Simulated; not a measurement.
# SiH₄ (triplet): trial inputs and their diagnosis

1 input is run for SiH₄ (triplet) as typed; the log has to tell whether the result can be used and what must change.

Computed with an electronic-structure code, Gaussian basis. Level: the settings change from run to run.

26 further runs of the same task are left out: 10 that didn't finish, 16 set aside as unsound or not needed.

## Step 1: What is computed

The geometry is a PBE0/def2-TZVP stationary point (not a proven minimum).

5 atoms, charge 0, spin multiplicity 3.

Atoms are counted from 1 here; the program's logs count them from 0.

Bond lengths: Si1–H2 1.529 Å, Si1–H3 1.529 Å, Si1–H4 1.529 Å, Si1–H5 1.529 Å. Angles: H2–Si1–H3 90.0°, H2–Si1–H4 90.0°, H2–Si1–H5 180.0°, H3–Si1–H4 180.0°, H3–Si1–H5 90.0°, H4–Si1–H5 90.0°.

Geometry (Å):

```
Si    0.0000    0.0000    0.0000
H    -0.0115    1.0851    1.0776
H    -0.0165   -1.0776    1.0850
H     0.0165    1.0776   -1.0850
H     0.0115   -1.0851   -1.0776
```

## Step 2: Try 1

in.yaml reads:

```yaml
crystal:
  periodic: [false, false, false]
  atoms:
    - {symbol: Si, position_ang: [0.000000, 0.000000, 0.000000]}
    - {symbol: H, position_ang: [-0.011525, 1.085107, 1.077576]}
    - {symbol: H, position_ang: [-0.016497, -1.077632, 1.084987]}
    - {symbol: H, position_ang: [0.016497, 1.077632, -1.084987]}
    - {symbol: H, position_ang: [0.011525, -1.085107, -1.077576]}
basis:
  gaussian: {orbitals: 6-31G}
magnetization: {spin_polarized: false, initial_magnetization: 2}
correlation: {active_space: {window: {electrons: 4, orbitals: 4}, states: [{multiplicity: 3, weights: [1, 1, 1, 1, 1, 1, 1, 1, 1, 1, 1, 1, 1, 1, 1, 1, 1, 1, 1, 1, 1, 1, 1, 1, 1, 1, 1, 1, 1, 1]}]}}
accuracy: high
```

Started as:

```console
dft run in.yaml --threads 1 --pin off --events-out ev --progress --plain --max-ram 2393MiB
```

The log of the run:

```text
Functional definition: HF
  name "HF"
  cite "Fock, Z. Phys. 61, 126 (1930) doi:10.1007/BF01340294"
  parent pbe
  exchange = exact_x
  correlation = 0
474 factors; integrals over basis functions are off by at most 2.8e-9 eV
mean field evaluation 1: about -7917.9466 eV, gradient 7.3e0 eV
mean field evaluation 2: about -7917.9492 eV, gradient 7.3e0 eV
mean field evaluation 4: about -7918.2447 eV, gradient 2.7e-1 eV
mean field evaluation 8: about -7918.2453 eV, gradient 4.2e-7 eV
mean field -7918.24527569 eV, -290.9901467023 hartree, gradient 3.8e-8 eV, S^2 2.000000; 0 other end points of the search recorded, 0 dependent functions left out
reference -7918.24527569 eV, -290.9901467023 hartree; 10, 8 occupied and 11, 13 virtual orbitals, 474 factors
Error: 30 states are sought, and the space of determinants holds 15 states of this symmetry and spin
```

Run time: 0.15 s. Hardware: 1 thread of Arm Neoverse V2, shared host.

Diagnosis: The run stopped with an error. The list of states asked for (weights, spin or count) can't be met. Cure: mend what the message names.

## Step 3: How the runs ended

```
try              level                ended                                                               cause    time
  1  CASSCF(4,4)/6-31G  stopped by an error  the list of states asked for (weights, spin or count) can't be met  0.15 s
```

1 stopped by an error.
